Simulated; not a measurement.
# CH₅OSi radical (built from SMILES C=O.[SiH3]): search for a transition state, part 2 of 3

Gaussian basis; PBE0-D4. Earlier steps stand in the parts before.

## Step 7: Relaxing after a step of 0.30 Å one way along the mode

File downa/in.yaml:

```yaml
crystal:
  periodic: [false, false, false]
  atoms:
    - {symbol: H, position_ang: [0.074609, -0.304987, 0.127049]}
    - {symbol: C, position_ang: [0.783991, -1.232307, -1.315318]}
    - {symbol: O, position_ang: [1.717001, -0.659536, -1.785465]}
    - {symbol: Si, position_ang: [-0.466678, 0.666665, 0.968751]}
    - {symbol: H, position_ang: [-0.167907, -1.480161, -1.848141]}
    - {symbol: H, position_ang: [0.601149, 1.052724, 1.926496]}
    - {symbol: H, position_ang: [-0.922313, 1.865047, 0.212863]}
    - {symbol: H, position_ang: [-1.619852, 0.092554, 1.713765]}
basis:
  gaussian: {orbitals: def2-TZVP}
magnetization: {spin_polarized: true, initial_magnetization: 1}
hamiltonian: {xc: pbe0, dispersion: d4}
relax: {f_tol: 0.005, max_steps: 200}
```

Command:

```sh
$ dft run in.yaml --threads 4 --pin off --events-out ev --progress --plain --max-ram 9574MiB
```

Output:

```text
Functional definition: PBE0
  name "PBE0"
  cite "Adamo & Barone, J. Chem. Phys. 110, 6158 (1999) doi:10.1063/1.478522"
  cite "Perdew, Burke & Ernzerhof, Phys. Rev. Lett. 77, 3865 (1996) doi:10.1103/PhysRevLett.77.3865"
  parent pbe
  parameter a = 0.25
  parameter kappa = 0.804
  parameter beta = 0.06672455060314922
  exchange = (1 - a)*pbe_x(kappa = kappa, mu = beta*pi^2/3) + a*exact_x
  correlation = pbe_c(beta = beta)
819 factors; their error is unknown
mean field evaluation 1: about -11032.4084 eV, gradient 2.5e1 eV
mean field evaluation 2: about -11027.9171 eV, gradient 4.4e1 eV
mean field evaluation 4: about -11034.6066 eV, gradient 1.3e0 eV
mean field evaluation 8: about -11034.6160 eV, gradient 5.1e-2 eV
mean field evaluation 16: about -11034.6554 eV, gradient 1.2e-4 eV
mean field -11034.65536195 eV, -405.5161049938 hartree, gradient 6.3e-5 eV, S^2 0.753910; 0 other end points of the search recorded, 0 dependent functions left out
the calculation of the forces begins
reference -11034.65539411 eV, -405.5161061756 hartree; 17, 16 occupied and 112, 113 virtual orbitals, 819 factors
relax step   1: F+E_penalty+E_count = -11034.73829853 eV  Δ(F+E_penalty+E_count) = +0.000e0 eV  max|allowed force component| = 1.697e0 eV/Å  Δτ_max = 0.0000 Å  (33 SCF iters, accepted)
these checks for a lower state are left out or cut short: starts, cluster_reference, orbital_swaps, neighbouring_geometries, increment
819 factors; their error is unknown
mean field -11034.81957041 eV, -405.5221395432 hartree, gradient 9.5e-6 eV, S^2 0.754313; 0 other end points of the search recorded, 0 dependent functions left out
the calculation of the forces begins
reference -11034.81960313 eV, -405.5221407457 hartree; 17, 16 occupied and 112, 113 virtual orbitals, 819 factors
relax step   2: F+E_penalty+E_count = -11034.89967594 eV  Δ(F+E_penalty+E_count) = -1.614e-1 eV  max|allowed force component| = 1.300e0 eV/Å  Δτ_max = 0.1973 Å  (39 SCF iters, accepted)
these checks for a lower state are left out or cut short: starts, cluster_reference, orbital_swaps, neighbouring_geometries, increment
819 factors; their error is unknown
mean field evaluation 32: about -11034.9069 eV, gradient 1.1e-5 eV
mean field -11034.90689771 eV, -405.5253487621 hartree, gradient 3.7e-5 eV, S^2 0.754137; 0 other end points of the search recorded, 0 dependent functions left out
the calculation of the forces begins
reference -11034.90693087 eV, -405.5253499811 hartree; 17, 16 occupied and 112, 113 virtual orbitals, 819 factors
relax step   3: F+E_penalty+E_count = -11034.98229126 eV  Δ(F+E_penalty+E_count) = -8.262e-2 eV  max|allowed force component| = 1.109e0 eV/Å  Δτ_max = 0.1951 Å  (37 SCF iters, accepted)
[... from here on, the SCF cycles and remarks between the steps are left out ...]
relax step   4: F+E_penalty+E_count = -11035.00020036 eV  Δ(F+E_penalty+E_count) = -1.791e-2 eV  max|allowed force component| = 1.446e0 eV/Å  Δτ_max = 0.1964 Å  (43 SCF iters, accepted)
relax step   5: F+E_penalty+E_count = -11034.99639325 eV  Δ(F+E_penalty+E_count) = +3.807e-3 eV  max|allowed force component| = 2.042e0 eV/Å  Δτ_max = 0.2000 Å  (36 SCF iters, rejected (line search))
relax step   6: F+E_penalty+E_count = -11035.03604819 eV  Δ(F+E_penalty+E_count) = -3.585e-2 eV  max|allowed force component| = 5.714e-2 eV/Å  Δτ_max = 0.0975 Å  (36 SCF iters, accepted)
relax step   7: F+E_penalty+E_count = -11035.03829942 eV  Δ(F+E_penalty+E_count) = -2.251e-3 eV  max|allowed force component| = 1.062e-1 eV/Å  Δτ_max = 0.0445 Å  (37 SCF iters, accepted)
relax step   8: F+E_penalty+E_count = -11035.03974949 eV  Δ(F+E_penalty+E_count) = -1.450e-3 eV  max|allowed force component| = 3.830e-2 eV/Å  Δτ_max = 0.0611 Å  (37 SCF iters, accepted)
relax step   9: F+E_penalty+E_count = -11035.04020625 eV  Δ(F+E_penalty+E_count) = -4.568e-4 eV  max|allowed force component| = 3.798e-2 eV/Å  Δτ_max = 0.0341 Å  (37 SCF iters, accepted)
relax step  10: F+E_penalty+E_count = -11035.04059296 eV  Δ(F+E_penalty+E_count) = -3.867e-4 eV  max|allowed force component| = 1.121e-1 eV/Å  Δτ_max = 0.0507 Å  (35 SCF iters, accepted)
relax step  11: F+E_penalty+E_count = -11035.04089125 eV  Δ(F+E_penalty+E_count) = -2.983e-4 eV  max|allowed force component| = 5.172e-2 eV/Å  Δτ_max = 0.0201 Å  (37 SCF iters, accepted)
relax step  12: F+E_penalty+E_count = -11035.04150368 eV  Δ(F+E_penalty+E_count) = -6.124e-4 eV  max|allowed force component| = 5.324e-2 eV/Å  Δτ_max = 0.0711 Å  (36 SCF iters, accepted)
relax step  13: F+E_penalty+E_count = -11035.04130997 eV  Δ(F+E_penalty+E_count) = +1.937e-4 eV  max|allowed force component| = 1.267e-1 eV/Å  Δτ_max = 0.1420 Å  (34 SCF iters, rejected (line search))
relax step  14: F+E_penalty+E_count = -11035.04232247 eV  Δ(F+E_penalty+E_count) = -8.188e-4 eV  max|allowed force component| = 3.634e-2 eV/Å  Δτ_max = 0.0689 Å  (35 SCF iters, accepted)
relax step  15: F+E_penalty+E_count = -11035.04264752 eV  Δ(F+E_penalty+E_count) = -3.250e-4 eV  max|allowed force component| = 1.883e-1 eV/Å  Δτ_max = 0.0977 Å  (35 SCF iters, accepted)
relax step  16: F+E_penalty+E_count = -11035.04373234 eV  Δ(F+E_penalty+E_count) = -1.085e-3 eV  max|allowed force component| = 6.958e-2 eV/Å  Δτ_max = 0.0230 Å  (37 SCF iters, accepted)
relax step  17: F+E_penalty+E_count = -11035.04508392 eV  Δ(F+E_penalty+E_count) = -1.352e-3 eV  max|allowed force component| = 7.777e-2 eV/Å  Δτ_max = 0.0648 Å  (36 SCF iters, accepted)
relax step  18: F+E_penalty+E_count = -11035.04404177 eV  Δ(F+E_penalty+E_count) = +1.042e-3 eV  max|allowed force component| = 6.418e-1 eV/Å  Δτ_max = 0.1956 Å  (40 SCF iters, rejected (line search))
relax step  19: F+E_penalty+E_count = -11035.04629724 eV  Δ(F+E_penalty+E_count) = -1.213e-3 eV  max|allowed force component| = 5.668e-3 eV/Å  Δτ_max = 0.0646 Å  (36 SCF iters, accepted)
relax step  20: F+E_penalty+E_count = -11035.04679049 eV  Δ(F+E_penalty+E_count) = -4.932e-4 eV  max|allowed force component| = 3.288e-1 eV/Å  Δτ_max = 0.0979 Å  (35 SCF iters, accepted)
relax step  21: F+E_penalty+E_count = -11035.04852125 eV  Δ(F+E_penalty+E_count) = -1.731e-3 eV  max|allowed force component| = 2.653e-1 eV/Å  Δτ_max = 0.0994 Å  (34 SCF iters, accepted)
relax step  22: F+E_penalty+E_count = -11035.05062263 eV  Δ(F+E_penalty+E_count) = -2.101e-3 eV  max|allowed force component| = 2.334e-1 eV/Å  Δτ_max = 0.1032 Å  (35 SCF iters, accepted)
relax step  23: F+E_penalty+E_count = -11035.05159698 eV  Δ(F+E_penalty+E_count) = -9.744e-4 eV  max|allowed force component| = 4.615e-1 eV/Å  Δτ_max = 0.0956 Å  (36 SCF iters, accepted)
relax step  24: F+E_penalty+E_count = -11035.05280899 eV  Δ(F+E_penalty+E_count) = -1.212e-3 eV  max|allowed force component| = 4.095e-1 eV/Å  Δτ_max = 0.0579 Å  (36 SCF iters, accepted)
relax step  25: F+E_penalty+E_count = -11035.05464929 eV  Δ(F+E_penalty+E_count) = -1.840e-3 eV  max|allowed force component| = 1.786e-1 eV/Å  Δτ_max = 0.0355 Å  (34 SCF iters, accepted)
relax step  26: F+E_penalty+E_count = -11035.05459165 eV  Δ(F+E_penalty+E_count) = +5.764e-5 eV  max|allowed force component| = 2.294e-1 eV/Å  Δτ_max = 0.0399 Å  (35 SCF iters, rejected (line search))
relax step  27: F+E_penalty+E_count = -11035.05560155 eV  Δ(F+E_penalty+E_count) = -9.523e-4 eV  max|allowed force component| = 1.269e-1 eV/Å  Δτ_max = 0.0200 Å  (36 SCF iters, accepted)
relax step  28: F+E_penalty+E_count = -11035.05327140 eV  Δ(F+E_penalty+E_count) = +2.330e-3 eV  max|allowed force component| = 8.614e-1 eV/Å  Δτ_max = 0.0970 Å  (43 SCF iters, rejected (line search))
relax step  29: F+E_penalty+E_count = -11035.05719560 eV  Δ(F+E_penalty+E_count) = -1.594e-3 eV  max|allowed force component| = 2.328e-1 eV/Å  Δτ_max = 0.0471 Å  (37 SCF iters, accepted)
relax step  30: F+E_penalty+E_count = -11035.05919966 eV  Δ(F+E_penalty+E_count) = -2.004e-3 eV  max|allowed force component| = 2.210e-1 eV/Å  Δτ_max = 0.0488 Å  (35 SCF iters, accepted)
relax step  31: F+E_penalty+E_count = -11035.06410946 eV  Δ(F+E_penalty+E_count) = -4.910e-3 eV  max|allowed force component| = 1.186e-1 eV/Å  Δτ_max = 0.0749 Å  (42 SCF iters, accepted)
relax step  32: F+E_penalty+E_count = -11035.06555411 eV  Δ(F+E_penalty+E_count) = -1.445e-3 eV  max|allowed force component| = 8.191e-2 eV/Å  Δτ_max = 0.0337 Å  (37 SCF iters, accepted)
relax step  33: F+E_penalty+E_count = -11034.95471633 eV  Δ(F+E_penalty+E_count) = +1.108e-1 eV  max|allowed force component| = 2.772e0 eV/Å  Δτ_max = 0.1667 Å  (40 SCF iters, rejected (line search))
relax step  34: F+E_penalty+E_count = -11035.06933995 eV  Δ(F+E_penalty+E_count) = -3.786e-3 eV  max|allowed force component| = 4.989e-2 eV/Å  Δτ_max = 0.0832 Å  (35 SCF iters, accepted)
relax step  35: F+E_penalty+E_count = -11035.06480418 eV  Δ(F+E_penalty+E_count) = +4.536e-3 eV  max|allowed force component| = 7.454e-1 eV/Å  Δτ_max = 0.0826 Å  (43 SCF iters, rejected (line search))
relax step  36: F+E_penalty+E_count = -11035.07132942 eV  Δ(F+E_penalty+E_count) = -1.989e-3 eV  max|allowed force component| = 3.878e-2 eV/Å  Δτ_max = 0.0413 Å  (35 SCF iters, accepted)
relax step  37: F+E_penalty+E_count = -11035.07225843 eV  Δ(F+E_penalty+E_count) = -9.290e-4 eV  max|allowed force component| = 1.572e-1 eV/Å  Δτ_max = 0.0414 Å  (35 SCF iters, accepted)
relax step  38: F+E_penalty+E_count = -11035.07274066 eV  Δ(F+E_penalty+E_count) = -4.822e-4 eV  max|allowed force component| = 1.091e-1 eV/Å  Δτ_max = 0.0158 Å  (38 SCF iters, accepted)
relax step  39: F+E_penalty+E_count = -11035.07340251 eV  Δ(F+E_penalty+E_count) = -6.618e-4 eV  max|allowed force component| = 6.415e-3 eV/Å  Δτ_max = 0.0250 Å  (37 SCF iters, accepted)
relax step  40: F+E_penalty+E_count = -11035.07369993 eV  Δ(F+E_penalty+E_count) = -2.974e-4 eV  max|allowed force component| = 2.952e-2 eV/Å  Δτ_max = 0.0453 Å  (37 SCF iters, accepted)
relax step  41: F+E_penalty+E_count = -11035.07382025 eV  Δ(F+E_penalty+E_count) = -1.203e-4 eV  max|allowed force component| = 1.434e-2 eV/Å  Δτ_max = 0.0245 Å  (37 SCF iters, accepted)
relax step  42: F+E_penalty+E_count = -11035.07386660 eV  Δ(F+E_penalty+E_count) = -4.636e-5 eV  max|allowed force component| = 1.372e-2 eV/Å  Δτ_max = 0.0158 Å  (37 SCF iters, accepted)
relax step  43: F+E_penalty+E_count = -11035.07389915 eV  Δ(F+E_penalty+E_count) = -3.255e-5 eV  max|allowed force component| = 8.121e-3 eV/Å  Δτ_max = 0.0107 Å  (37 SCF iters, accepted)
relax step  44: F+E_penalty+E_count = -11035.07392930 eV  Δ(F+E_penalty+E_count) = -3.015e-5 eV  max|allowed force component| = 4.995e-3 eV/Å  Δτ_max = 0.0120 Å  (36 SCF iters, accepted)
relax step  45: F+E_penalty+E_count = -11035.07397475 eV  Δ(F+E_penalty+E_count) = -4.546e-5 eV  max|allowed force component| = 5.553e-2 eV/Å  Δτ_max = 0.0470 Å  (36 SCF iters, accepted)
relax step  46: F+E_penalty+E_count = -11035.07403230 eV  Δ(F+E_penalty+E_count) = -5.755e-5 eV  max|allowed force component| = 3.039e-2 eV/Å  Δτ_max = 0.0064 Å  (31 SCF iters, accepted)
relax step  47: F+E_penalty+E_count = -11035.07413407 eV  Δ(F+E_penalty+E_count) = -1.018e-4 eV  max|allowed force component| = 2.359e-2 eV/Å  Δτ_max = 0.0287 Å  (38 SCF iters, accepted)
relax step  48: F+E_penalty+E_count = -11035.07408029 eV  Δ(F+E_penalty+E_count) = +5.378e-5 eV  max|allowed force component| = 7.575e-2 eV/Å  Δτ_max = 0.0719 Å  (37 SCF iters, rejected (line search))
relax step  49: F+E_penalty+E_count = -11035.07422189 eV  Δ(F+E_penalty+E_count) = -8.782e-5 eV  max|allowed force component| = 2.074e-2 eV/Å  Δτ_max = 0.0350 Å  (37 SCF iters, accepted)
relax step  50: F+E_penalty+E_count = -11035.07404688 eV  Δ(F+E_penalty+E_count) = +1.750e-4 eV  max|allowed force component| = 1.664e-1 eV/Å  Δτ_max = 0.0600 Å  (36 SCF iters, rejected (line search))
relax step  51: F+E_penalty+E_count = -11035.07429979 eV  Δ(F+E_penalty+E_count) = -7.790e-5 eV  max|allowed force component| = 2.305e-2 eV/Å  Δτ_max = 0.0295 Å  (37 SCF iters, accepted)
relax step  52: F+E_penalty+E_count = -11035.07422108 eV  Δ(F+E_penalty+E_count) = +7.870e-5 eV  max|allowed force component| = 1.573e-1 eV/Å  Δτ_max = 0.0483 Å  (37 SCF iters, rejected (line search))
relax step  53: F+E_penalty+E_count = -11035.07437987 eV  Δ(F+E_penalty+E_count) = -8.008e-5 eV  max|allowed force component| = 1.972e-2 eV/Å  Δτ_max = 0.0239 Å  (35 SCF iters, accepted)
relax step  54: F+E_penalty+E_count = -11035.07445363 eV  Δ(F+E_penalty+E_count) = -7.376e-5 eV  max|allowed force component| = 3.572e-2 eV/Å  Δτ_max = 0.0246 Å  (37 SCF iters, accepted)
relax step  55: F+E_penalty+E_count = -11035.07449007 eV  Δ(F+E_penalty+E_count) = -3.644e-5 eV  max|allowed force component| = 9.090e-2 eV/Å  Δτ_max = 0.0366 Å  (38 SCF iters, accepted)
relax step  56: F+E_penalty+E_count = -11035.07454357 eV  Δ(F+E_penalty+E_count) = -5.350e-5 eV  max|allowed force component| = 5.701e-2 eV/Å  Δτ_max = 0.0076 Å  (37 SCF iters, accepted)
relax step  57: F+E_penalty+E_count = -11035.07461288 eV  Δ(F+E_penalty+E_count) = -6.931e-5 eV  max|allowed force component| = 1.247e-2 eV/Å  Δτ_max = 0.0188 Å  (38 SCF iters, accepted)
relax step  58: F+E_penalty+E_count = -11035.07469540 eV  Δ(F+E_penalty+E_count) = -8.253e-5 eV  max|allowed force component| = 1.430e-2 eV/Å  Δτ_max = 0.0308 Å  (36 SCF iters, accepted)
relax step  59: F+E_penalty+E_count = -11035.07099353 eV  Δ(F+E_penalty+E_count) = +3.702e-3 eV  max|allowed force component| = 6.520e-1 eV/Å  Δτ_max = 0.1472 Å  (42 SCF iters, rejected (line search))
relax step  60: F+E_penalty+E_count = -11035.07470668 eV  Δ(F+E_penalty+E_count) = -1.128e-5 eV  max|allowed force component| = 1.196e-2 eV/Å  Δτ_max = 0.0034 Å  (37 SCF iters, accepted)
relax step  61: F+E_penalty+E_count = -11035.07427870 eV  Δ(F+E_penalty+E_count) = +4.280e-4 eV  max|allowed force component| = 2.563e-1 eV/Å  Δτ_max = 0.0926 Å  (35 SCF iters, rejected (line search))
relax step  62: F+E_penalty+E_count = -11035.07478763 eV  Δ(F+E_penalty+E_count) = -8.095e-5 eV  max|allowed force component| = 2.234e-2 eV/Å  Δτ_max = 0.0453 Å  (39 SCF iters, accepted)
relax step  63: F+E_penalty+E_count = -11035.07470429 eV  Δ(F+E_penalty+E_count) = +8.334e-5 eV  max|allowed force component| = 1.389e-1 eV/Å  Δτ_max = 0.0338 Å  (37 SCF iters, rejected (line search))
relax step  64: F+E_penalty+E_count = -11035.07483373 eV  Δ(F+E_penalty+E_count) = -4.610e-5 eV  max|allowed force component| = 2.968e-2 eV/Å  Δτ_max = 0.0162 Å  (36 SCF iters, accepted)
relax step  65: F+E_penalty+E_count = -11035.07485785 eV  Δ(F+E_penalty+E_count) = -2.412e-5 eV  max|allowed force component| = 5.890e-2 eV/Å  Δτ_max = 0.0234 Å  (37 SCF iters, accepted)
relax step  66: F+E_penalty+E_count = -11035.07487862 eV  Δ(F+E_penalty+E_count) = -2.077e-5 eV  max|allowed force component| = 4.122e-2 eV/Å  Δτ_max = 0.0056 Å  (36 SCF iters, accepted)
relax step  67: F+E_penalty+E_count = -11035.07490742 eV  Δ(F+E_penalty+E_count) = -2.879e-5 eV  max|allowed force component| = 1.680e-2 eV/Å  Δτ_max = 0.0165 Å  (37 SCF iters, accepted)
relax step  68: F+E_penalty+E_count = -11035.07493597 eV  Δ(F+E_penalty+E_count) = -2.855e-5 eV  max|allowed force component| = 1.211e-2 eV/Å  Δτ_max = 0.0246 Å  (33 SCF iters, accepted)
relax step  69: F+E_penalty+E_count = -11035.07494680 eV  Δ(F+E_penalty+E_count) = -1.083e-5 eV  max|allowed force component| = 3.133e-2 eV/Å  Δτ_max = 0.0261 Å  (36 SCF iters, accepted)
relax step  70: F+E_penalty+E_count = -11035.07495640 eV  Δ(F+E_penalty+E_count) = -9.596e-6 eV  max|allowed force component| = 1.763e-2 eV/Å  Δτ_max = 0.0006 Å  (28 SCF iters, accepted)
relax step  71: F+E_penalty+E_count = -11035.07496476 eV  Δ(F+E_penalty+E_count) = -8.365e-6 eV  max|allowed force component| = 4.135e-3 eV/Å  Δτ_max = 0.0031 Å  (28 SCF iters, accepted)
relax step  72: F+E_penalty+E_count = -11035.07497426 eV  Δ(F+E_penalty+E_count) = -9.497e-6 eV  max|allowed force component| = 1.534e-3 eV/Å  Δτ_max = 0.0133 Å  (34 SCF iters, accepted)
relax step  73: F+E_penalty+E_count = -11035.07497698 eV  Δ(F+E_penalty+E_count) = -2.722e-6 eV  max|allowed force component| = 2.839e-2 eV/Å  Δτ_max = 0.0259 Å  (34 SCF iters, accepted)
relax step  74: F+E_penalty+E_count = -11035.07498171 eV  Δ(F+E_penalty+E_count) = -4.734e-6 eV  max|allowed force component| = 1.050e-2 eV/Å  Δτ_max = 0.0035 Å  (37 SCF iters, accepted)
these checks for a lower state are left out or cut short: starts, cluster_reference, orbital_swaps, neighbouring_geometries, increment
819 factors; their error is unknown
mean field -11034.99499467 eV, -405.5285862660 hartree, gradient 2.7e-5 eV, S^2 0.753943; 0 other end points of the search recorded, 0 dependent functions left out
the calculation of the forces begins
reference -11034.99502838 eV, -405.5285875045 hartree; 17, 16 occupied and 112, 113 virtual orbitals, 819 factors
relax step  75: F+E_penalty+E_count = -11035.07498298 eV  Δ(F+E_penalty+E_count) = -1.270e-6 eV  max|allowed force component| = 2.688e-3 eV/Å  Δτ_max = 0.0027 Å  (29 SCF iters, accepted)
819 factors; their error is unknown
mean field evaluation 544: about -11028.7840 eV, gradient 4.2e1 eV
mean field -11034.99499467 eV, -405.5285862660 hartree, gradient 2.9e-5 eV, S^2 0.753943; 1 other end points of the search recorded, 0 dependent functions left out
the calculation of the forces begins
reference -11034.99502838 eV, -405.5285875045 hartree; 17, 16 occupied and 112, 113 virtual orbitals, 819 factors
Total energy: -11035.07501668 eV, -405.5315270207 hartree
Atom 0 at    -0.853443    -0.716582     0.485956 Å, force    -0.000088    -0.000100     0.000190 eV/Å
Atom 1 at     1.173444    -1.161075    -2.023372 Å, force     0.001281     0.002688     0.000212 eV/Å
Atom 2 at     1.377121    -0.106147    -1.562512 Å, force    -0.000449    -0.001862    -0.000705 eV/Å
Atom 3 at    -0.584055     0.634776     1.043872 Å, force     0.000014     0.000228    -0.000344 eV/Å
Atom 4 at     0.399229    -1.885655    -1.651805 Å, force    -0.000860    -0.000848     0.000562 eV/Å
Atom 5 at     0.819817     0.707877     1.516532 Å, force     0.000038    -0.000062     0.000117 eV/Å
Atom 6 at    -0.829667     1.661531     0.002168 Å, force    -0.000009     0.000167     0.000046 eV/Å
Atom 7 at    -1.502447     0.865273     2.189162 Å, force     0.000073    -0.000209    -0.000078 eV/Å
Dipole moment:    -0.152970    -0.264273    -0.004931 e Å
```

It took 4 min on 4 threads of Intel Xeon at 2.50GHz, shared host; peak memory 0.29 GiB.

The steps of the relaxation: (not every step is listed) (the energy doesn't fall at every step)

```csv
step,energy from step 1 (eV),largest force component (eV/Å)
1,0.0000,1.6969
2,-0.1614,1.2996
3,-0.2440,1.1089
4,-0.2619,1.4458
5,-0.2581,2.0421
6,-0.2977,0.0571
7,-0.3000,0.1062
8,-0.3014,0.0383
9,-0.3019,0.0380
15,-0.3043,0.1883
21,-0.3102,0.2653
27,-0.3173,0.1269
33,-0.2164,2.7719
39,-0.3351,0.0064
45,-0.3357,0.0555
51,-0.3360,0.0230
57,-0.3363,0.0125
63,-0.3364,0.1389
69,-0.3366,0.0313
70,-0.3367,0.0176
71,-0.3367,0.0041
72,-0.3367,0.0015
73,-0.3367,0.0284
74,-0.3367,0.0105
75,-0.3367,0.0027
```

Close pairs (by a distance rule), those that changed most:

```csv
bond,before (Å),after (Å),change (Å)
H1–Si4,1.395,1.487,+0.092
C2–O3,1.191,1.169,-0.022
Si4–H7,1.488,1.483,-0.005
C2–H5,1.119,1.124,+0.005
Si4–H6,1.485,1.483,-0.002
Si4–H8,1.488,1.486,-0.002
```

(Part 2 of 3 ends here.)
